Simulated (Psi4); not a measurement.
**CH6Si (methylsilane) at BHLYP/def2-TZVP**

Aim: the energy change on altering one bond length of CH6Si (methylsilane) at BHLYP/def2-TZVP, from 2 runs. 

The results are computed with Psi4 1.11.

2 further runs of the same task are left out: 1 that didn't finish, 1 set aside as unsound or not needed.

**The experiment to reproduce.**

NIST CCCBDB quotes, for the gas: dipole moment 0.74 D.

How close the calculation comes is told below.

## 1. The structure to begin with

CH6Si: 8 atoms, total charge 0, spin state singlet. As SMILES, `C[SiH3]`. The shape is that of a PBE0-D4/def2-TZVP optimisation.

Bond lengths: C1–Si2 1.871 Å, C1–H3 1.092 Å, C1–H4 1.092 Å, C1–H5 1.092 Å, Si2–H6 1.488 Å, Si2–H7 1.488 Å, Si2–H8 1.488 Å. Some angles: C1–Si2–H6 110.7°, C1–Si2–H7 110.7°, C1–Si2–H8 110.7°, Si2–C1–H3 110.8°, Si2–C1–H4 110.8°, Si2–C1–H5 110.8°, H6–Si2–H7 108.2°, H6–Si2–H8 108.2°, H7–Si2–H8 108.2°, H3–C1–H4 108.1°.

## 2. The energy at BHLYP/def2-TZVP

The input, run.py:

```python
import psi4

psi4.set_memory(2200000000)
psi4.set_num_threads(1)
psi4.core.set_output_file('psi4.out', False)

mol = psi4.geometry("""
0 1
C
Si 1 1.870687
H 1 1.092228 2 110.80189
H 1 1.092235 3 108.10966 2 121.59509
H 1 1.092237 3 108.10933 4 116.80952
H 2 1.488108 1 110.7078 3 -59.98094
H 2 1.488112 6 108.20723 1 121.48456
H 2 1.488111 6 108.20759 7 117.03026
units angstrom
symmetry c1
no_reorient
no_com
""")

options = {'reference': 'rks', 'puream': True, 'e_convergence': 1e-09, 'd_convergence': 1e-08, 'scf_type': 'pk', 'dft_radial_points': 99, 'dft_spherical_points': 590}
psi4.set_options(options)

energy_value, wavefunction = psi4.energy("bhhlyp/def2-TZVP", return_wfn=True)
psi4.oeprop(wavefunction, "DIPOLE", "LOWDIN_CHARGES", "MAYER_INDICES")
print(f'total energy {energy_value:.8f} hartree = {energy_value * 27.211386:.5f} eV')
for k, v in sorted(psi4.core.scalar_variables().items()):
    print(f'{k:45s} {v:18.10f}')
```

On the command line:

```sh
$ python run.py
```

psi4.out:

```text
[...]
  Running in c1 symmetry.
[...]
  Nuclear repulsion =   62.848665669707529
[...]
  Multiplicity = 1
[...]
  Nalpha       = 13
  Nbeta        = 13
[...]
    Number of basis functions: 104
[...]
   @RKS iter   1:  -331.03179272020151   -4.12044e-01   5.79528e-03 DIIS/ADIIS
[...]
   @RKS iter   9:  -331.20234773073935   -3.83693e-11   7.40494e-09 DIIS
[...]
    Orbital Energies [Eh]
    ---------------------
    Doubly Occupied:
       1A    -67.123939     2A    -10.566842     3A     -5.591609
       4A     -3.855239     5A     -3.855239     6A     -3.854772
       7A     -0.805019     8A     -0.594497     9A     -0.479671
      10A     -0.479669    11A     -0.391734    12A     -0.391733
      13A     -0.384376
[...]
  @RKS Final Energy:  -331.20234773073935
   => Energetics <=
    Nuclear Repulsion Energy =             62.8486656697075290
    One-Electron Energy =                -580.7994994811576817
    Two-Electron Energy =                 201.4816533268890453
    DFT Exchange-Correlation Energy =     -14.7331672461782581
    Empirical Dispersion Energy =           0.0000000000000000
    VV10 Nonlocal Energy =                  0.0000000000000000
    Total Energy =                       -331.2023477307393478
[...]
 Multipole Moments:
 ------------------------------------------------------------------------------------
     Multipole            Electronic (a.u.)      Nuclear  (a.u.)        Total (a.u.)
 ------------------------------------------------------------------------------------
 L = 1.  Multiply by 2.5417464519 to convert [e a0] to [Debye]
 Dipole X            :          0.0000101           -0.0000064            0.0000037
 Dipole Y            :          0.0000439           -0.0000389            0.0000051
 Dipole Z            :          1.1699838           -1.4753869           -0.3054031
 Magnitude           :                                                    0.3054031
[...]
```

The script printed:

```text
total energy -331.20234773 hartree = -9012.47493 eV
CURRENT ENERGY                                   -331.2023477307
CURRENT REFERENCE ENERGY                         -331.2023477307
DD SOLVATION ENERGY                                 0.0000000000
DFT FUNCTIONAL TOTAL ENERGY                      -331.2023477307
DFT TOTAL ENERGY                                 -331.2023477307
DFT VV10 ENERGY                                     0.0000000000
DFT XC ENERGY                                     -14.7331672462
GRID ELECTRONS ALPHA                               13.0000000926
GRID ELECTRONS BETA                                13.0000000926
GRID ELECTRONS TOTAL                               26.0000001853
NUCLEAR REPULSION ENERGY                           62.8486656697
ONE-ELECTRON ENERGY                              -580.7994994812
PCM POLARIZATION ENERGY                             0.0000000000
PE ENERGY                                           0.0000000000
SCF ITERATION ENERGY                             -331.2023477307
SCF ITERATIONS                                      9.0000000000
SCF TOTAL ENERGY                                 -331.2023477307
TWO-ELECTRON ENERGY                               201.4816533269
XC GRID RADIAL POINTS                              99.0000000000
XC GRID SPHERICAL POINTS                          590.0000000000
XC GRID TOTAL POINTS                           445466.0000000000
```

Wall time 14 s (1 thread of Intel Xeon 6975P-C (Granite Rapids), shared host); peak memory 1.1 GiB.

## 3. The distorted shape: energy and gradient at BHLYP/def2-TZVP

The input, calc.dat:

```
memory 2.2 GB

molecule system {
  0 1
  C     -0.456629     0.603163    -2.365704
  Si     0.162420    -0.214550     0.841500
  H     -1.515599     0.475933    -2.600984
  H      0.120341    -0.027997    -3.045204
  H     -0.188529     1.644143    -2.559264
  H     -0.624960     0.646220     1.765390
  H      1.605560    -0.040010     1.159870
  H     -0.203110    -1.633210     1.102780
  symmetry c1
  no_reorient
  no_com
}

set basis def2-TZVP
set puream true
set e_convergence 1e-09
set d_convergence 1e-08
set scf_type pk
set dft_radial_points 99
set dft_spherical_points 590

e = gradient('bhhlyp')
print_variables()
```

On the command line:

```sh
$ psi4 calc.dat calc.out -n 1
```

calc.out:

```text
[...]
  Running in c1 symmetry.
[...]
  Nuclear repulsion =   47.463556440620991
[...]
  Multiplicity = 1
[...]
  Nalpha       = 13
  Nbeta        = 13
[...]
    Number of basis functions: 104
[...]
   @RKS iter   1:  -330.72047056862880   -6.27755e-01   6.87336e-03 ADIIS/DIIS
[...]
   @RKS iter  11:  -331.04358366309918   -1.21645e-11   3.61816e-09 DIIS
[...]
    Orbital Energies [Eh]
    ---------------------
    Doubly Occupied:
       1A    -67.174764     2A    -10.604974     3A     -5.637287
       4A     -3.901967     5A     -3.899787     6A     -3.899787
       7A     -0.768072     8A     -0.614826     9A     -0.460099
      10A     -0.460096    11A     -0.419713    12A     -0.419712
      13A     -0.259738
[...]
  @RKS Final Energy:  -331.04358366309918
   => Energetics <=
    Nuclear Repulsion Energy =             47.4635564406209909
    One-Electron Energy =                -549.4911748109504970
    Two-Electron Energy =                 185.6124232277265662
    DFT Exchange-Correlation Energy =     -14.6283885204962765
    Empirical Dispersion Energy =           0.0000000000000000
    VV10 Nonlocal Energy =                  0.0000000000000000
    Total Energy =                       -331.0435836630991844
[...]
 Multipole Moments:
 ------------------------------------------------------------------------------------
     Multipole            Electronic (a.u.)      Nuclear  (a.u.)        Total (a.u.)
 ------------------------------------------------------------------------------------
 L = 1.  Multiply by 2.5417464519 to convert [e a0] to [Debye]
 Dipole X            :          2.4315963           -2.4040926            0.0275038
 Dipole Y            :         -3.2117420            3.1754145           -0.0363275
 Dipole Z            :         12.5969762          -12.4544970            0.1424791
 Magnitude           :                                                    0.1495876
[...]
  -Total Gradient:
     Atom            X                  Y                   Z
    ------   -----------------  -----------------  -----------------
       1        0.001907798906    -0.002530418448     0.009914958333
       2        0.003761179048    -0.004968971681     0.019492128976
       3       -0.004929174902     0.004009886483    -0.016930077506
       4       -0.002244301169     0.003180522220    -0.017660796920
       5       -0.002752056741     0.005930544849    -0.016862323494
       6       -0.001115527584     0.000960005618     0.008560296502
       7        0.005279044755    -0.001006629061     0.006824808438
       8        0.000093007384    -0.005575059953     0.006660969982
[...]
```

Wall time 17 s (1 thread of Intel Xeon 6975P-C (Granite Rapids), shared host); peak memory 0.99 GiB.

## 4. Summary of results

At BHLYP/def2-TZVP:

| quantity | value |
| --- | --- |
| first shape: total energy | -331.20235 Eh |
| first shape: dipole moment | 0.78 D |
| first shape: HOMO energy | -10.46 eV |
| first shape: LUMO energy | 1.35 eV |
| first shape: HOMO–LUMO gap | 11.81 eV |
| distorted shape: total energy | -331.04358 Eh |
| distorted shape: dipole moment | 0.38 D |
| distorted shape: HOMO energy | -7.07 eV |
| distorted shape: LUMO energy | -2.18 eV |
| distorted shape: HOMO–LUMO gap | 4.89 eV |
| distorted shape: largest force on an atom | 1.052 eV/Å |
| energy change with the C1–Si2 bond stretched from 1.871 to 3.367 Å | 4.320 eV |

**Reading.** With the C1–Si2 bond stretched from 1.871 to 3.367 Å the energy rises by 4.32 eV (417 kJ/mol). The first shape isn't relaxed at this level, so the change isn't measured from a minimum. A restricted reference can't describe the breaking bond well at this length. Experiment gives 0.74 D for the dipole moment (NIST CCCBDB), so the computed value is 0.04 D (5 %) too high.
